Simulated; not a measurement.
Results of r²SCANh (PAW) for rock-salt BaO.

Settings: plane-wave cutoff 520 eV, 8×8×8 k mesh, Fermi–Dirac smearing 0.01 eV, scalar-relativistic PAW data made under PBE.

The cell has the measured lattice: a = b = c = 5.540 Å, α = β = γ = 90.00°.

### Question
What does this level give for the band gap and direct gap at Γ?

### Answer

band gap: 3.12 eV (on the SCF k mesh)
direct gap at Γ: 5.39 eV

Measured, for comparison: band gap 4.4 eV (temperature not stated, no zero-point or thermal correction; as tabulated in Abedi et al. (2022), arXiv:2211.14644).

Note: cell and atoms aren't relaxed at this level (pressure -0.2 GPa).

Spin–orbit coupling is not included.

Computed values are for the static lattice.

The program is a first-principles code.
